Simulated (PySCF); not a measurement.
H₃P, charge -1, doublet, at the geometry of the source list (a state made from the parent by changing its charge; the spin is typed, not shown lowest) (in this run its highest filled SCF level lies above zero, so its values depend strongly on the basis, on diffuse functions most of all), with bond 3-1 at 2.2 times its length; PySCF with PBE0/STO-3G.

Here is a job for PySCF.
```python
from pyscf import gto, scf, dft

mol = gto.M(
    atom='''
P     0.04010000   -0.01380000    0.57480000
H    -0.47110000    1.06310000   -0.13430000
H     2.43986000   -0.26042000   -1.29366000
H    -0.69990000   -0.92340000   -0.16600000
''',
    basis='sto-3g',
    charge=-1,
    spin=1,
    verbose=4,
)

mf = dft.UKS(mol)
mf.xc = 'pbe0'
mf.kernel()
mo_i, mo_e, stable_i, stable_e = mf.stability(internal=True, external=False, return_status=True, nroots=6, tol=1e-6)
print('internally stable:', stable_i, ' externally stable:', stable_e)
if not stable_i:
    umf = mf.copy()
    umf.scf_summary = {}
    umf.kernel(umf.make_rdm1(mo_i, mf.mo_occ))
```

What does PySCF print? Leave out banner, timings and long lists.


```
PySCF version 2.14.0

[INPUT] verbose = 4
[INPUT] num. atoms = 4
[INPUT] num. electrons = 19
[INPUT] charge = -1
[INPUT] spin (= nelec alpha-beta = 2S) = 1
[INPUT] symmetry False subgroup None
[INPUT] Mole.unit = angstrom
[INPUT] Symbol           X                Y                Z      unit          X                Y                Z       unit  Magmom
[INPUT]  1 P      0.040100000000  -0.013800000000   0.574800000000 AA    0.075778017595  -0.026078220519   1.086214576400 Bohr   0.0
[INPUT]  2 H     -0.471100000000   1.063100000000  -0.134300000000 AA   -0.890249977283   2.008967843025  -0.253790218529 Bohr   0.0
[INPUT]  3 H      2.439860000000  -0.260420000000  -1.293660000000 AA    4.610667182281  -0.492122477359  -2.444663098305 Bohr   0.0
[INPUT]  4 H     -0.699900000000  -0.923400000000  -0.166000000000 AA   -1.322619314583  -1.744973103423  -0.313694536678 Bohr   0.0

nuclear repulsion = 14.6227814046823
number of shells = 8
number of NR pGTOs = 36
number of NR cGTOs = 12
basis = sto-3g
ecp = {}

******** <class 'pyscf.dft.uks.UKS'> ********
method = UKS
initial guess = minao
damping factor = 0
level_shift factor = 0
DIIS = <class 'pyscf.scf.diis.CDIIS'>
diis_start_cycle = 1
diis_space = 8
diis_damp = 0
SCF conv_tol = 1e-09
SCF conv_tol_grad = None
SCF max_cycles = 50
direct_scf = True
direct_scf_tol = 1e-13
number electrons alpha = 10  beta = 9
XC library pyscf.dft.libxc version 7.1.2
    S. Lehtola, C. Steigemann, M. J. T. Oliveira, and M. A. L. Marques,  SoftwareX 7, 1–5 (2018)
XC functionals = pbe0
    C. Adamo and V. Barone,  J. Chem. Phys. 110, 6158 (1999)
    M. Ernzerhof and G. E. Scuseria,  J. Chem. Phys. 110, 5029 (1999)
radial grids:
    Treutler-Ahlrichs [JCP 102, 346 (1995); DOI:10.1063/1.469408] (M4) radial grids

becke partition: Becke, JCP 88, 2547 (1988); DOI:10.1063/1.454033
pruning grids: <function nwchem_prune>
grids dens level: 3
symmetrized grids: False
atomic radii adjust function: <function treutler_atomic_radii_adjust>
small_rho_cutoff = 0
Set gradient conv threshold to 3.16228e-05
tot grids = 48608
init E= -338.5476750052

cycle= 1 E= -338.757351343515  delta_E= -0.21  |g|= 0.129  |ddm|= 1.58
cycle= 2 E= -338.781775990129  delta_E= -0.0244  |g|= 0.0626  |ddm|= 1.11
cycle= 3 E= -338.79083434396  delta_E= -0.00906  |g|= 0.0926  |ddm|= 0.841
cycle= 4 E= -338.805576449939  delta_E= -0.0147  |g|= 0.0109  |ddm|= 0.298
cycle= 5 E= -338.805705742951  delta_E= -0.000129  |g|= 0.0024  |ddm|= 0.0209
cycle= 6 E= -338.805715580622  delta_E= -9.84e-06  |g|= 0.000183  |ddm|= 0.00889
cycle= 7 E= -338.8057156274  delta_E= -4.68e-08  |g|= 2.77e-05  |ddm|= 0.000594
cycle= 8 E= -338.80571562858  delta_E= -1.18e-09  |g|= 1.25e-05  |ddm|= 9.99e-05
cycle= 9 E= -338.8057156288  delta_E= -2.2e-10  |g|= 4.95e-07  |ddm|= 3.73e-05
Extra cycle  E= -338.8057156288  delta_E= -4.55e-13  |g|= 1.48e-07  |ddm|= 2.04e-06
converged SCF energy = -338.8057156288  <S^2> = 0.75024937  2S+1 = 2.0002494
uhf_internal: lowest eigs of H = [0.37245293 0.48517348 0.49980375 0.6206595  0.64120418 0.65898705]
<class 'pyscf.dft.uks.UKS'> wavefunction is stable in the internal stability analysis
internally stable: True  externally stable: None
```
